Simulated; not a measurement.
# AlBH₂ (singlet): the correlation ladder at distance B1–H3 = 0.987 Å, cc-pVDZ, part 2 of 2

Gaussian basis; cc-pVDZ, core rule «outside noble gas», up to 6 orbitals frozen.

## 8. CCSDT(Q) on UHF

Contents of in.yaml:

```yaml
crystal:
  periodic: [false, false, false]
  atoms:
    - {symbol: B, position_ang: [0.000000, 0.004620, 1.487850]}
    - {symbol: Al, position_ang: [0.000000, 0.004620, -0.752601]}
    - {symbol: H, position_ang: [0.000000, 0.827118, 2.033439]}
    - {symbol: H, position_ang: [0.000000, -1.000360, 2.154486]}
basis:
  gaussian: {orbitals: cc-pVDZ}
magnetization: {spin_polarized: true, initial_magnetization: 0}
correlation: {method: ccsdt_q, electrons: outside_noble_gas}
```

Started as:

```sh
$ dft run in.yaml --threads 1 --pin off --events-out ev --progress --plain --max-ram 2393MiB
```

The program printed, shortened:

```text
Functional definition: HF
  name "HF"
  cite "Fock, Z. Phys. 61, 126 (1930) doi:10.1007/BF01340294"
  parent pbe
[...]
773 factors; integrals over basis functions are off by at most 2.1e-7 eV
[...]
mean field -7283.29834531 eV, -267.6562773933 hartree, gradient 4.6e-6 eV, S^2 0.670579; 19 other end points of the search recorded, 0 dependent functions left out
determinant -7283.29834531 eV, -267.6562773933 hartree, with singles and doubles -7287.40637819 eV, -267.8072448170 hartree
determinant -7282.57965024 eV, -267.6298658364 hartree, with singles and doubles -7286.65485000 eV, -267.7796266656 hartree
determinant -7281.64974418 eV, -267.5956924191 hartree, with singles and doubles -7285.58844998 eV, -267.7404371876 hartree
determinant -7280.53914209 eV, -267.5548785451 hartree, with singles and doubles -7284.32246810 eV, -267.6939132114 hartree
determinant -7280.47216606 eV, -267.5524172214 hartree, with singles and doubles -7284.46594365 eV, -267.6991858408 hartree
determinant -7283.10378045 eV, -267.6491272665 hartree, with singles and doubles -7287.49113683 eV, -267.8103596395 hartree
6 core orbitals not correlated: weight in the atoms' cores, before any rotation towards them, 1.000 or more for the frozen orbitals, at most 0.000 for the correlated occupied ones
reference -7283.29834531 eV, -267.6562773933 hartree; 4, 4 occupied and 32, 32 virtual orbitals, 773 factors
second order -3.05528837 eV of doubles, -0.00000000 eV of singles
cycle   1  -3.69682588 eV  change   -6.4e-1 eV  update   8.1e-2
[...]
cycle  28  -4.30781759 eV  change    2.0e-7 eV  update   2.7e-7
perturbative correction -0.00632870 eV, -0.0002325754 hartree
Total energy: -7287.61249160 eV, -267.8148193452 hartree
```

It took 21 s on 1 thread of Arm Neoverse V1, shared host.

From the report: ⟨S²⟩ of the determinant 0.671 (pure singlet: 0.00); correlation -4.3141 eV; T1 0.140; largest double amplitude 0.14. The determinant is far from a pure spin state, so its energy mixes those of several spin states (harmless only where they are near-degenerate, as at dissociation).

## 9. CASSCF and MRCISD+Q, 2 electrons in 2 orbitals

in.yaml: that of step 8 with these lines changed.

```diff
@@ -9,3 +9,2 @@
   gaussian: {orbitals: cc-pVDZ}
-magnetization: {spin_polarized: true, initial_magnetization: 0}
-correlation: {method: ccsdt_q, electrons: outside_noble_gas}
+correlation: {method: fic_mrcisd_q, electrons: outside_noble_gas, active_space: {window: {electrons: 2, orbitals: 2}}}
```

Same command.

The program printed, shortened:

```text
Functional definition: HF
  name "HF"
  cite "Fock, Z. Phys. 61, 126 (1930) doi:10.1007/BF01340294"
  parent pbe
[...]
399 factors; integrals over basis functions are off by at most 1.1e-3 eV
[...]
mean field -7283.10377056 eV, -267.6491269030 hartree, gradient 2.6e-6 eV, S^2 0.000000; 4 other end points of the search recorded, 0 dependent functions left out; unrestricted orbitals would lower it
reference -7283.10377056 eV, -267.6491269030 hartree; 10, 10 occupied and 32, 32 virtual orbitals, 399 factors
state -7283.57769235 eV, -267.6665432075 hartree
contracted CI cycle   1: correlation 0.00000000 eV, 0.0000000000 hartree, residual 1.42e1 eV
contracted CI cycle   2: correlation -3.54109230 eV, -0.1301327419 hartree, residual 2.13e0 eV
contracted CI cycle   3: correlation -3.65808571 eV, -0.1344321704 hartree, residual 7.28e-1 eV
contracted CI cycle   4: correlation -3.67385192 eV, -0.1350115680 hartree, residual 3.05e-1 eV
contracted CI cycle   5: correlation -3.67655536 eV, -0.1351109176 hartree, residual 1.32e-1 eV
contracted CI cycle   6: correlation -3.67707024 eV, -0.1351298389 hartree, residual 6.28e-2 eV
contracted CI cycle   7: correlation -3.67718447 eV, -0.1351340368 hartree, residual 2.74e-2 eV
contracted CI cycle   8: correlation -3.67720264 eV, -0.1351347047 hartree, residual 1.02e-2 eV
contracted CI cycle   9: correlation -3.67720519 eV, -0.1351347981 hartree, residual 4.20e-3 eV
contracted CI cycle  10: correlation -3.67720572 eV, -0.1351348176 hartree, residual 2.16e-3 eV
contracted CI cycle  11: correlation -3.67720587 eV, -0.1351348231 hartree, residual 1.07e-3 eV
state -7283.57769235 eV, -267.6665432075 hartree; corrected -7287.59624396 eV, -267.8142222554 hartree
Total energy: -7287.59624396 eV, -267.8142222554 hartree
```

It took 1.1 s on 1 thread of Arm Neoverse V1, shared host.

From the report: 2 determinants; active occupations 1.91, 0.09.

## 10. CASSCF and NEVPT2, 2 electrons in 2 orbitals

in.yaml: that of step 9 with these lines changed.

```diff
@@ -9,2 +9,2 @@
   gaussian: {orbitals: cc-pVDZ}
-correlation: {method: fic_mrcisd_q, electrons: outside_noble_gas, active_space: {window: {electrons: 2, orbitals: 2}}}
+correlation: {method: sc_nevpt2, electrons: outside_noble_gas, active_space: {window: {electrons: 2, orbitals: 2}}}
```

Launched as before.

The program printed:

```text
Functional definition: HF
  name "HF"
  cite "Fock, Z. Phys. 61, 126 (1930) doi:10.1007/BF01340294"
  parent pbe
  exchange = exact_x
  correlation = 0
399 factors; integrals over basis functions are off by at most 1.1e-3 eV
mean field evaluation 1: about -7282.3093 eV, gradient 1.2e1 eV
mean field evaluation 2: about -7282.3094 eV, gradient 1.2e1 eV
mean field evaluation 4: about -7283.0963 eV, gradient 9.2e-1 eV
mean field evaluation 8: about -7283.1038 eV, gradient 3.7e-4 eV
mean field evaluation 16: about -7279.6260 eV, gradient 1.3e-2 eV
mean field evaluation 32: about -7279.6242 eV, gradient 2.5e-2 eV
mean field -7283.10377056 eV, -267.6491269030 hartree, gradient 2.6e-6 eV, S^2 0.000000; 4 other end points of the search recorded, 0 dependent functions left out; unrestricted orbitals would lower it
reference -7283.10377056 eV, -267.6491269030 hartree; 10, 10 occupied and 32, 32 virtual orbitals, 399 factors
state -7283.57769235 eV, -267.6665432075 hartree
state -7283.57769235 eV, -267.6665432075 hartree; corrected -7286.51630555 eV, -267.7745352508 hartree
Total energy: -7286.51630555 eV, -267.7745352508 hartree
```

Run time: 0.9 s. Hardware: 1 thread of Arm Neoverse V1, shared host.

From the report: 2 determinants; active occupations 1.91, 0.09.

## 11. CASSCF and MRCISD+Q, 8 electrons in 10 orbitals

in.yaml: that of step 10 with these lines changed.

```diff
@@ -9,2 +9,2 @@
   gaussian: {orbitals: cc-pVDZ}
-correlation: {method: sc_nevpt2, electrons: outside_noble_gas, active_space: {window: {electrons: 2, orbitals: 2}}}
+correlation: {method: fic_mrcisd_q, electrons: outside_noble_gas, active_space: {window: {electrons: 8, orbitals: 10}, shells: [{species: Al, l: s, shell: 3}, {species: Al, l: p, shell: 3}, {species: B, l: s, shell: 2}, {species: B, l: p, shell: 2}, {species: H, l: s, shell: 1}]}}
```

Launched as before.

The program printed, shortened:

```text
Functional definition: HF
  name "HF"
  cite "Fock, Z. Phys. 61, 126 (1930) doi:10.1007/BF01340294"
  parent pbe
[...]
773 factors; integrals over basis functions are off by at most 2.1e-7 eV
[...]
mean field -7283.10378045 eV, -267.6491272665 hartree, gradient 3.2e-6 eV, S^2 0.000000; 4 other end points of the search recorded, 0 dependent functions left out; unrestricted orbitals would lower it
reference -7283.10378045 eV, -267.6491272665 hartree; 10, 10 occupied and 32, 32 virtual orbitals, 773 factors
state -7285.33485196 eV, -267.7311176321 hartree
contracted CI cycle   1: correlation 0.00000000 eV, 0.0000000000 hartree, residual 1.13e1 eV
contracted CI cycle   2: correlation -2.03793619 eV, -0.0748927735 hartree, residual 2.57e0 eV
contracted CI cycle   3: correlation -2.15005154 eV, -0.0790129366 hartree, residual 6.31e-1 eV
contracted CI cycle   4: correlation -2.15632806 eV, -0.0792435945 hartree, residual 1.63e-1 eV
contracted CI cycle   5: correlation -2.15674219 eV, -0.0792588136 hartree, residual 4.12e-2 eV
contracted CI cycle   6: correlation -2.15676918 eV, -0.0792598053 hartree, residual 1.11e-2 eV
contracted CI cycle   7: correlation -2.15677116 eV, -0.0792598783 hartree, residual 3.16e-3 eV
contracted CI cycle   8: correlation -2.15677133 eV, -0.0792598845 hartree, residual 1.00e-3 eV
state -7285.33485196 eV, -267.7311176321 hartree; corrected -7287.59316884 eV, -267.8141092469 hartree
Total energy: -7287.59316884 eV, -267.8141092469 hartree
Checks for a lower state left out: starts, orbital_swaps
```

Wall time 8.5 s (1 thread of Arm Neoverse V1, shared host); peak memory 0.55 GiB.

From the report: 22,148 determinants; active occupations 1.99, 1.98, 1.95, 1.86, 0.07, 0.07, 0.03, 0.02, 0.02, 0.01.

## 12. CASSCF and NEVPT2, 8 electrons in 10 orbitals

Contents of in.yaml:

```yaml
crystal:
  periodic: [false, false, false]
  atoms:
    - {symbol: B, position_ang: [0.000000, 0.004620, 1.487850]}
    - {symbol: Al, position_ang: [0.000000, 0.004620, -0.752601]}
    - {symbol: H, position_ang: [0.000000, 0.827118, 2.033439]}
    - {symbol: H, position_ang: [0.000000, -1.000360, 2.154486]}
basis:
  gaussian: {orbitals: cc-pVDZ}
correlation: {method: sc_nevpt2, electrons: outside_noble_gas, active_space: {window: {electrons: 8, orbitals: 10}, shells: [{species: Al, l: s, shell: 3}, {species: Al, l: p, shell: 3}, {species: B, l: s, shell: 2}, {species: B, l: p, shell: 2}, {species: H, l: s, shell: 1}]}}
```

Same command.

The program printed:

```text
Functional definition: HF
  name "HF"
  cite "Fock, Z. Phys. 61, 126 (1930) doi:10.1007/BF01340294"
  parent pbe
  exchange = exact_x
  correlation = 0
773 factors; integrals over basis functions are off by at most 2.1e-7 eV
mean field evaluation 1: about -7282.3092 eV, gradient 1.2e1 eV
mean field evaluation 2: about -7282.3094 eV, gradient 1.2e1 eV
mean field evaluation 4: about -7283.0963 eV, gradient 9.2e-1 eV
mean field evaluation 8: about -7283.1038 eV, gradient 4.2e-4 eV
mean field evaluation 16: about -7279.6261 eV, gradient 1.3e-2 eV
mean field evaluation 32: about -7279.6243 eV, gradient 2.6e-2 eV
mean field -7283.10378045 eV, -267.6491272665 hartree, gradient 3.2e-6 eV, S^2 0.000000; 4 other end points of the search recorded, 0 dependent functions left out; unrestricted orbitals would lower it
reference -7283.10378045 eV, -267.6491272665 hartree; 10, 10 occupied and 32, 32 virtual orbitals, 773 factors
state -7285.33485196 eV, -267.7311176321 hartree
state -7285.33485196 eV, -267.7311176321 hartree; corrected -7286.84080893 eV, -267.7864605301 hartree
Total energy: -7286.84080893 eV, -267.7864605301 hartree
Checks for a lower state left out: starts, orbital_swaps
```

It took 5.5 s on 1 thread of Arm Neoverse V1, shared host.

From the report: 22,148 determinants; active occupations 1.99, 1.98, 1.95, 1.86, 0.07, 0.07, 0.03, 0.02, 0.02, 0.01.

## 13. Natural occupations

Natural occupations of the CASSCF valence state about the gap (report; correlated orbitals 1 to 10): 1.989, 1.981, 1.950, 1.863, 0.071, 0.066, 0.029, 0.021, 0.019, 0.011. The count of effectively unpaired electrons, Σ n²(2 − n)², is 0.12; a single determinant of this spin has 0.

## 14. Misses and costs

The yardstick is RCCSDT(Q), where the cluster series has nearly closed. Rows without a time come out of other runs: HF, MP2 and CCSD of CCSD(T), CCSDT of CCSDT(Q), CASSCF and MRCISD of the multireference runs. The times of RCCSD(T), UCCSD(T) include forces.

Differences are taken before rounding.

```tsv
method	energy from the lowest RHF (kcal/mol)	from RCCSDT(Q) (kcal/mol)	time
RHF	0.00	+104.00	
UHF	-4.49	+99.51	
RMP2	-77.72	+26.28	
UMP2	-74.94	+29.06	
CISD	-93.69	+10.31	0.72 s
RCCSD	-101.18	+2.82	
UCCSD	-100.77	+3.22	
RCCSD(T)	-103.35	+0.65	1 s
UCCSD(T)	-103.03	+0.97	4.3 s
BCCD(T)	-103.35	+0.65	0.72 s
RCCSDT	-103.88	+0.12	
UCCSDT	-103.83	+0.17	
RCCSDT(Q)	-104.00	0	3.1 s
UCCSDT(Q)	-103.97	+0.02	21 s
CASSCF pair	-10.93	+93.07	
NEVPT2 pair	-78.69	+25.30	0.9 s
MRCISD pair	-95.73	+8.27	
MRCISD+Q pair	-103.60	+0.40	1.1 s
CASSCF valence	-51.45	+52.55	
NEVPT2 valence	-86.18	+17.82	5.5 s
MRCISD valence	-101.19	+2.81	
MRCISD+Q valence	-103.53	+0.47	8.5 s
```

Among the levels timed on like hardware and quicker than the yardstick, those that no quicker one beats, quickest first: BCCD(T) (0.72 s, +0.65 kcal/mol); MRCISD+Q pair (1.1 s, +0.40 kcal/mol).

## 15. Outcome

What follows sums up all 2 parts.

| quantity | value |
| --- | --- |
| RCCSDT(Q) below the RHF energy | -4.5098 eV |
| RMP2 from RCCSDT(Q) | +26.28 kcal/mol |
| UMP2 from RCCSDT(Q) | +29.06 kcal/mol |
| RCCSD from RCCSDT(Q) | +2.82 kcal/mol |
| RCCSD(T) from RCCSDT(Q) | +0.65 kcal/mol |
| UCCSD(T) from RCCSDT(Q) | +0.97 kcal/mol |
| UCCSDT(Q) from RCCSDT(Q) | +0.02 kcal/mol |
| NEVPT2 pair from RCCSDT(Q) | +25.30 kcal/mol |
| MRCISD+Q pair from RCCSDT(Q) | +0.40 kcal/mol |
| NEVPT2 valence from RCCSDT(Q) | +17.82 kcal/mol |
| levels within 1 kcal/mol (43 meV) | RCCSD(T), UCCSD(T), BCCD(T), RCCSDT, UCCSDT, UCCSDT(Q), MRCISD+Q pair, MRCISD+Q valence |
| T1 diagnostic | 0.012 |
| effectively unpaired electrons | 0.12 |

**Reading.** RCCSD(T) lands +0.65 kcal/mol from the yardstick (0.6 % of the correlation energy). One determinant dominates. Of the multireference levels listed MRCISD+Q pair comes nearest in total energy (+0.40 kcal/mol), which doesn't show that its space is the better one. These misses are within one basis, not against nature.

MRCISD+Q pair reaches 0.40 kcal/mol from the reference in 1.1 s, where RCCSDT(Q) took 3.1 s; the quickest level in the cost chart, BCCD(T), takes 0.72 s and misses by 0.65 kcal/mol.
